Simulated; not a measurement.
# AlNH3 (quartet): correlated methods under varied settings at distance Al1–H4 along a hydrogen transfer = 2.281 Å

Aim: run AlNH3 (quartet) at one geometry under a spread of methods and options, and see what each costs and gives.

Program: an electronic-structure code, Gaussian basis. Level of theory: the settings change from run to run. These are calculated values, not measurements.

23 further runs of the same task are left out: 18 for a known fault of the program, 4 that didn't finish, 1 set aside as unsound or not needed.

## 1. The geometry

The geometry derives from fragments relaxed apart (PBE0/def2-TZVP) and kept rigid, so it is no stationary point. A hydrogen atom is moved between rigid fragments.

5 atoms, charge 0, spin multiplicity 4.

Atoms are counted from 1 here; the program's logs count them from 0.

Bond lengths: Al1–H2 1.586 Å, Al1–H3 1.586 Å, H4–N5 1.040 Å. Angles: H2–Al1–H3 120.0°.

## 2. HF/STO-3G

File in.yaml:

```yaml
crystal:
  periodic: [false, false, false]
  atoms:
    - {symbol: Al, position_ang: [-1.072818, 0.000000, 0.000000]}
    - {symbol: H, position_ang: [-1.865742, 1.373384, 0.000000]}
    - {symbol: H, position_ang: [-1.865742, -1.373384, 0.000000]}
    - {symbol: H, position_ang: [1.208182, 0.000000, 0.000000]}
    - {symbol: N, position_ang: [2.248182, 0.000000, 0.000000]}
basis:
  gaussian: {orbitals: STO-3G}
magnetization: {spin_polarized: true, initial_magnetization: 3}
hamiltonian: {xc: hf}
output: {forces: true, orbitals: {seedname: orbitals}}
```

On the command line:

```bash
$ dft run in.yaml --threads 1 --pin off --events-out ev --progress --plain --max-ram 2393MiB
```

What it wrote:

```text
Functional definition: HF
  name "HF"
  cite "Fock, Z. Phys. 61, 126 (1930) doi:10.1007/BF01340294"
  parent pbe
  exchange = exact_x
  correlation = 0
189 factors; integrals over basis functions are off by at most 7.1e-5 eV
mean field evaluation 1: about -8008.0395 eV, gradient 9.9e0 eV
mean field evaluation 2: about -8008.0597 eV, gradient 9.9e0 eV
mean field evaluation 4: about -8009.2942 eV, gradient 1.2e0 eV
mean field evaluation 8: about -8009.3266 eV, gradient 3.3e-2 eV
mean field -8009.32665877 eV, -294.3373257932 hartree, gradient 4.3e-5 eV, S^2 3.771041; 0 other end points of the search recorded, 0 dependent functions left out
the calculation of the forces begins
reference -8009.32665877 eV, -294.3373257932 hartree; 13, 10 occupied and 4, 7 virtual orbitals, 189 factors
Total energy: -8009.32665877 eV, -294.3373257932 hartree
Atom 0 at    -1.072818     0.000000     0.000000 Å, force    -1.313841     0.000000    -0.000000 eV/Å
Atom 1 at    -1.865742     1.373384     0.000000 Å, force     0.676519    -1.783429     0.000000 eV/Å
Atom 2 at    -1.865742    -1.373384     0.000000 Å, force     0.676519     1.783429     0.000000 eV/Å
Atom 3 at     1.208182     0.000000     0.000000 Å, force    -3.266930    -0.000000    -0.000000 eV/Å
Atom 4 at     2.248182     0.000000     0.000000 Å, force     3.227735     0.000000     0.000000 eV/Å
Dipole moment:    -0.057685    -0.000000    -0.000000 e Å
```

It took 0.12 s on 1 thread of Arm Neoverse V2, shared host.

From the report: ⟨S²⟩ of the determinant 3.771 (pure quartet: 3.75).

## 3. NEVPT2(5,7)/6-31G*

Changes to in.yaml since step 2:

```diff
@@ -9,5 +9,6 @@
 basis:
-  gaussian: {orbitals: STO-3G}
-magnetization: {spin_polarized: true, initial_magnetization: 3}
-hamiltonian: {xc: hf}
-output: {forces: true, orbitals: {seedname: orbitals}}
+  gaussian: {orbitals: "6-31G*"}
+magnetization: {spin_polarized: false, initial_magnetization: 3}
+correlation: {method: sc_nevpt2, electrons: valence, active_space: {window: {electrons: 5, orbitals: 7}}}
+scf: {lower_state_search: off}
+output: {forces: true}
```

Launched as before.

What it wrote, shortened:

```text
Functional definition: HF
  name "HF"
  cite "Fock, Z. Phys. 61, 126 (1930) doi:10.1007/BF01340294"
  parent pbe
[...]
397 factors; integrals over basis functions are off by at most 8.1e-4 eV
[...]
mean field -8107.60385922 eV, -297.9489462950 hartree, gradient 1.1e-6 eV, S^2 3.750000; 0 other end points of the search recorded, 0 dependent functions left out
reference -8107.60385922 eV, -297.9489462950 hartree; 13, 10 occupied and 27, 30 virtual orbitals, 397 factors
state -8108.15846637 eV, -297.9693277318 hartree
state -8108.15846637 eV, -297.9693277318 hartree; corrected -8111.86018479 eV, -298.1053633749 hartree
[...]
WARN: the results are in doubt because the forces break the atoms' symmetry
WARN: the results are in doubt because close orbitals or states may skew the forces
Total energy: -8111.86018479 eV, -298.1053633749 hartree
Atom 0 at    -1.072818     0.000000     0.000000 Å, force    -0.368501    -0.178464    -0.000000 eV/Å
Atom 1 at    -1.865742     1.373384     0.000000 Å, force    -0.195477     0.306086     0.000000 eV/Å
Atom 2 at    -1.865742    -1.373384     0.000000 Å, force    -0.110821    -0.136234     0.000000 eV/Å
Atom 3 at     1.208182     0.000000     0.000000 Å, force    -0.265922     0.009793     0.000000 eV/Å
Atom 4 at     2.248182     0.000000     0.000000 Å, force     0.940720    -0.001181     0.000000 eV/Å
Dipole moment:    -0.322455     0.013199    -0.000000 e Å
In doubt: the forces break the atoms' symmetry
In doubt: close orbitals or states may skew the forces
Checks for a lower state left out: stability, starts, cluster_reference, orbital_swaps, neighbouring_geometries, increment
```

It took 1.3 s on 1 thread of Arm Neoverse V2, shared host.

From the report: 130 determinants; active occupations 1.97, 1.00, 1.00, 1.00, 0.02, 0.01, 0.01. The program marks this result as in doubt; its last lines say why.

## 4. CCSD on ROHF/6-31G

Changes to in.yaml since step 3:

```diff
@@ -9,6 +9,6 @@
 basis:
-  gaussian: {orbitals: "6-31G*"}
+  gaussian: {orbitals: 6-31G}
 magnetization: {spin_polarized: false, initial_magnetization: 3}
-correlation: {method: sc_nevpt2, electrons: valence, active_space: {window: {electrons: 5, orbitals: 7}}}
-scf: {lower_state_search: off}
+correlation: {method: ccsd, electrons: all}
+scf: {lower_state_search: full}
 output: {forces: true}
```

The command is unchanged.

What it wrote, shortened:

```text
Functional definition: HF
  name "HF"
  cite "Fock, Z. Phys. 61, 126 (1930) doi:10.1007/BF01340294"
  parent pbe
[...]
366 factors; integrals over basis functions are off by at most 2.9e-4 eV
[...]
mean field -8106.67905677 eV, -297.9149604317 hartree, gradient 1.3e-6 eV, S^2 3.750000; 7 other end points of the search recorded, 0 dependent functions left out
determinant -8106.67905677 eV, -297.9149604317 hartree, with singles and doubles -8110.08981029 eV, -298.0403033120 hartree
determinant -8104.79521295 eV, -297.8457304485 hartree, with singles and doubles -8108.52322236 eV, -297.9827322674 hartree
reference -8106.67905677 eV, -297.9149604317 hartree; 13, 10 occupied and 15, 18 virtual orbitals, 366 factors
second order -2.56195245 eV of doubles, -0.09434026 eV of singles
cycle   1  -3.41068312 eV  change    7.0e-5 eV  update   3.4e-4
[...]
cycle   8  -3.41075824 eV  change    1.9e-6 eV  update   9.6e-7
[...]
Total energy: -8110.08981501 eV, -298.0403034852 hartree
Atom 0 at    -1.072818     0.000000     0.000000 Å, force     0.047077     0.000000     0.000000 eV/Å
Atom 1 at    -1.865742     1.373384     0.000000 Å, force    -0.355450     0.569743     0.000000 eV/Å
Atom 2 at    -1.865742    -1.373384     0.000000 Å, force    -0.355450    -0.569743    -0.000000 eV/Å
Atom 3 at     1.208182     0.000000     0.000000 Å, force    -1.006609    -0.000000     0.000000 eV/Å
Atom 4 at     2.248182     0.000000     0.000000 Å, force     1.670433    -0.000000    -0.000000 eV/Å
Dipole moment:    -0.316679    -0.000000     0.000000 e Å
```

Run time: 2.2 s. Hardware: 1 thread of Arm Neoverse V2, shared host.

From the report: correlation -3.4108 eV; T1 0.014; largest double amplitude 0.04.

## 5. NEVPT2(3,6)/def2-SVP

Changes to in.yaml since step 4:

```diff
@@ -9,6 +9,4 @@
 basis:
-  gaussian: {orbitals: 6-31G}
+  gaussian: {orbitals: def2-SVP}
 magnetization: {spin_polarized: false, initial_magnetization: 3}
-correlation: {method: ccsd, electrons: all}
-scf: {lower_state_search: full}
-output: {forces: true}
+correlation: {method: sc_nevpt2, electrons: valence, active_space: {window: {electrons: 3, orbitals: 6}}}
```

The command is unchanged.

What it wrote:

```text
Functional definition: HF
  name "HF"
  cite "Fock, Z. Phys. 61, 126 (1930) doi:10.1007/BF01340294"
  parent pbe
  exchange = exact_x
  correlation = 0
459 factors; integrals over basis functions are off by at most 9.4e-4 eV
mean field evaluation 1: about -8103.7007 eV, gradient 1.1e1 eV
mean field evaluation 2: about -8103.7219 eV, gradient 1.1e1 eV
mean field evaluation 4: about -8104.6173 eV, gradient 1.5e0 eV
mean field evaluation 8: about -8104.6531 eV, gradient 1.7e-1 eV
mean field evaluation 16: about -8091.9552 eV, gradient 2.4e1 eV
mean field evaluation 32: about -8098.5664 eV, gradient 1.1e0 eV
mean field evaluation 64: about -8097.0675 eV, gradient 7.3e0 eV
mean field -8104.65352789 eV, -297.8405236183 hartree, gradient 1.5e-6 eV, S^2 3.750000; 6 other end points of the search recorded, 0 dependent functions left out
reference -8104.65352789 eV, -297.8405236183 hartree; 13, 10 occupied and 34, 37 virtual orbitals, 459 factors
state -8104.80620266 eV, -297.8461343128 hartree
state -8104.80620266 eV, -297.8461343128 hartree; corrected -8109.34070315 eV, -298.0127741322 hartree
Total energy: -8109.34070315 eV, -298.0127741322 hartree
```

Run time: 2.8 s. Hardware: 1 thread of Arm Neoverse V2, shared host.

From the report: 8 determinants; active occupations 1.00, 1.00, 1.00, 0.00, 0.00, 0.00.

## 6. HF/cc-pVDZ

Changes to in.yaml since step 5:

```diff
@@ -9,4 +9,6 @@
 basis:
-  gaussian: {orbitals: def2-SVP}
+  gaussian: {orbitals: cc-pVDZ}
 magnetization: {spin_polarized: false, initial_magnetization: 3}
-correlation: {method: sc_nevpt2, electrons: valence, active_space: {window: {electrons: 3, orbitals: 6}}}
+hamiltonian: {xc: hf}
+accuracy: high
+output: {orbitals: {seedname: orbitals}}
```

Same command.

What it wrote:

```text
Functional definition: HF
  name "HF"
  cite "Fock, Z. Phys. 61, 126 (1930) doi:10.1007/BF01340294"
  parent pbe
  exchange = exact_x
  correlation = 0
963 factors; integrals over basis functions are off by at most 4.2e-9 eV
mean field evaluation 1: about -8107.2517 eV, gradient 1.1e1 eV
mean field evaluation 2: about -8107.2785 eV, gradient 1.1e1 eV
mean field evaluation 4: about -8108.1830 eV, gradient 1.6e0 eV
mean field evaluation 8: about -8108.2216 eV, gradient 1.9e-1 eV
mean field evaluation 16: about -8108.2222 eV, gradient 2.7e-8 eV
mean field -8108.22220511 eV, -297.9716700874 hartree, gradient 2.8e-8 eV, S^2 3.750000; 0 other end points of the search recorded, 0 dependent functions left out
reference -8108.22220511 eV, -297.9716700874 hartree; 13, 10 occupied and 34, 37 virtual orbitals, 963 factors
Total energy: -8108.22220511 eV, -297.9716700874 hartree
```

Run time: 0.63 s. Hardware: 1 thread of Arm Neoverse V2, shared host.

## 7. CCSD(T) on UHF/6-31G

Changes to in.yaml since step 6:

```diff
@@ -9,6 +9,6 @@
 basis:
-  gaussian: {orbitals: cc-pVDZ}
-magnetization: {spin_polarized: false, initial_magnetization: 3}
-hamiltonian: {xc: hf}
-accuracy: high
-output: {orbitals: {seedname: orbitals}}
+  gaussian: {orbitals: 6-31G}
+magnetization: {spin_polarized: true, initial_magnetization: 3}
+correlation: {method: ccsd_t, electrons: valence, diis_vectors: 1}
+scf: {omitted_lower_state_checks: [cluster_reference]}
+output: {forces: true}
```

Same command.

What it wrote, shortened:

```text
Functional definition: HF
  name "HF"
  cite "Fock, Z. Phys. 61, 126 (1930) doi:10.1007/BF01340294"
  parent pbe
[...]
366 factors; integrals over basis functions are off by at most 2.9e-4 eV
[...]
mean field -8106.86732470 eV, -297.9218791505 hartree, gradient 2.2e-6 eV, S^2 3.770884; 0 other end points of the search recorded, 0 dependent functions left out
6 core orbitals not correlated: weight in the atoms' cores, before any rotation towards them, 1.000 or more for the frozen orbitals, at most 0.000 for the correlated occupied ones
reference -8106.86732470 eV, -297.9218791505 hartree; 7, 4 occupied and 15, 18 virtual orbitals, 366 factors
second order -2.38184873 eV of doubles, -0.00000000 eV of singles
cycle   1  -2.85541327 eV  change   -4.7e-1 eV  update   5.8e-2
[...]
cycle  19  -3.11133021 eV  change   -2.6e-7 eV  update   7.5e-7
perturbative correction -0.03387363 eV, -0.0012448328 hartree
[...]
Total energy: -8110.01252853 eV, -298.0374632596 hartree
Atom 0 at    -1.072818     0.000000     0.000000 Å, force     0.063056    -0.000000    -0.000000 eV/Å
Atom 1 at    -1.865742     1.373384     0.000000 Å, force    -0.361870     0.579862    -0.000000 eV/Å
Atom 2 at    -1.865742    -1.373384     0.000000 Å, force    -0.361870    -0.579862    -0.000000 eV/Å
Atom 3 at     1.208182     0.000000     0.000000 Å, force    -1.046121     0.000000     0.000000 eV/Å
Atom 4 at     2.248182     0.000000     0.000000 Å, force     1.706806    -0.000000    -0.000000 eV/Å
Dipole moment:    -0.314493    -0.000000     0.000000 e Å
Checks for a lower state left out: cluster_reference
```

It took 0.87 s on 1 thread of Arm Neoverse V2, shared host.

From the report: ⟨S²⟩ of the determinant 3.771 (pure quartet: 3.75); correlation -3.1452 eV; T1 0.012; largest double amplitude 0.04.

## 8. CCSD on UHF/def2-mTZVP

Changes to in.yaml since step 7:

```diff
@@ -9,6 +9,4 @@
 basis:
-  gaussian: {orbitals: 6-31G}
+  gaussian: {orbitals: def2-mTZVP}
 magnetization: {spin_polarized: true, initial_magnetization: 3}
-correlation: {method: ccsd_t, electrons: valence, diis_vectors: 1}
-scf: {omitted_lower_state_checks: [cluster_reference]}
-output: {forces: true}
+correlation: {method: ccsd, electrons: outside_noble_gas, diis_vectors: 4}
```

Launched as before.

What it wrote, shortened:

```text
Functional definition: HF
  name "HF"
  cite "Fock, Z. Phys. 61, 126 (1930) doi:10.1007/BF01340294"
  parent pbe
[...]
456 factors; integrals over basis functions are off by at most 1.2e-3 eV
[...]
mean field -8108.77929441 eV, -297.9921427415 hartree, gradient 6.2e-6 eV, S^2 3.773939; 1 other end points of the search recorded, 0 dependent functions left out
determinant -8108.77929441 eV, -297.9921427415 hartree, with singles and doubles -8113.75305698 eV, -298.1749251448 hartree
determinant -8106.82403508 eV, -297.9202882864 hartree, with singles and doubles -8112.04275808 eV, -298.1120728193 hartree
6 core orbitals not correlated: weight in the atoms' cores, before any rotation towards them, 1.000 or more for the frozen orbitals, at most 0.000 for the correlated occupied ones
reference -8108.77929441 eV, -297.9921427415 hartree; 7, 4 occupied and 37, 40 virtual orbitals, 456 factors
second order -4.03916091 eV of doubles, -0.00000000 eV of singles
cycle   1  -4.97380326 eV  change   -4.1e-5 eV  update   4.4e-4
[...]
cycle   7  -4.97398377 eV  change   -6.9e-6 eV  update   2.3e-6
Total energy: -8113.75327817 eV, -298.1749332734 hartree
```

It took 1.6 s on 1 thread of Arm Neoverse V2, shared host.

From the report: ⟨S²⟩ of the determinant 3.774 (pure quartet: 3.75); correlation -4.9740 eV; T1 0.015; largest double amplitude 0.03.

## 9. BCCD on ROHF/def2-SVP

Changes to in.yaml since step 8:

```diff
@@ -9,4 +9,5 @@
 basis:
-  gaussian: {orbitals: def2-mTZVP}
-magnetization: {spin_polarized: true, initial_magnetization: 3}
-correlation: {method: ccsd, electrons: outside_noble_gas, diis_vectors: 4}
+  gaussian: {orbitals: def2-SVP, point_charges: [{charge: -1.00, position_ang: [5.555, 0.156, 0.794]}]}
+magnetization: {spin_polarized: false, initial_magnetization: 3}
+correlation: {method: bccd, electrons: outside_noble_gas, diis_vectors: 2}
+output: {forces: true}
```

The command is unchanged.

What it wrote, shortened:

```text
Functional definition: HF
  name "HF"
  cite "Fock, Z. Phys. 61, 126 (1930) doi:10.1007/BF01340294"
  parent pbe
[...]
459 factors; integrals over basis functions are off by at most 9.3e-4 eV
[...]
mean field -8104.33102038 eV, -297.8286716863 hartree, gradient 2.7e-6 eV, S^2 3.750000; 4 other end points of the search recorded, 0 dependent functions left out
determinant -8104.33102038 eV, -297.8286716863 hartree, with singles and doubles -8110.04277412 eV, -298.0385747646 hartree
determinant -8102.71673674 eV, -297.7693478565 hartree, with singles and doubles -8108.66327174 eV, -297.9878789870 hartree
6 core orbitals not correlated: weight in the atoms' cores, before any rotation towards them, 1.000 or more for the frozen orbitals, at most 0.000 for the correlated occupied ones
reference -8104.33102038 eV, -297.8286716863 hartree; 7, 4 occupied and 34, 37 virtual orbitals, 459 factors
second order -4.54392385 eV of doubles, -0.14254417 eV of singles
cycle   1  -5.71341530 eV  change   -1.7e-3 eV  update   5.1e-3
[...]
cycle  16  -5.70996065 eV  change    2.7e-8 eV  update   7.1e-7
[...]
Total energy: -8110.04098103 eV, -298.0385088697 hartree
Atom 0 at    -1.072818     0.000000     0.000000 Å, force    -0.045332     0.004424    -0.018029 eV/Å
Atom 1 at    -1.865742     1.373384     0.000000 Å, force    -0.207163     0.073837     0.009859 eV/Å
Atom 2 at    -1.865742    -1.373384     0.000000 Å, force    -0.209017    -0.077468     0.010157 eV/Å
Atom 3 at     1.208182     0.000000     0.000000 Å, force    -1.009448     0.013738     0.067941 eV/Å
Atom 4 at     2.248182     0.000000     0.000000 Å, force     1.356573    -0.024944    -0.125557 eV/Å
Dipole moment:     0.028160     0.005467     0.029125 e Å
```

Wall time 5.5 s (1 thread of Arm Neoverse V2, shared host).

From the report: correlation -5.7100 eV; largest double amplitude 0.04.

## 10. All runs side by side

Where basis and cores are those of an earlier UCCSDT(Q)/cc-pVDZ run (-8114.0918 eV), and the state is the same kind, the miss against it is given. † marks a result that the program doubts.

```csv
level,correlated,functions,energy (eV),from UCCSDT(Q) (meV),time
HF/STO-3G,,17,-8009.3267,,0.12 s
"NEVPT2(5,7)/6-31G* †",valence,40,-8111.8602,,1.3 s
CCSD on ROHF/6-31G,all,28,-8110.0898,,2.2 s
"NEVPT2(3,6)/def2-SVP",valence,47,-8109.3407,,2.8 s
HF/cc-pVDZ,,47,-8108.2222,5869.6,0.63 s
CCSD(T) on UHF/6-31G,valence,28,-8110.0125,,0.87 s
CCSD on UHF/def2-mTZVP,outside noble gas,50,-8113.7533,,1.6 s
BCCD on ROHF/def2-SVP (beside a point charge),outside noble gas,47,-8110.0410,,5.5 s
```

## 11. Summary of results

```
quantity                                                 value
    runs                                                     8
quickest                                     HF/STO-3G, 0.12 s
 slowest  BCCD on ROHF/def2-SVP (beside a point charge), 5.5 s
```

In words: Total energies in different bases, with other cores or another treatment of relativity can't be set against each other. BCCD on ROHF/def2-SVP (beside a point charge) took 46 times as long as HF/STO-3G; the jobs differ in more than the method. Hartree-Fock, CASSCF and CASCI lack dynamic correlation by design.
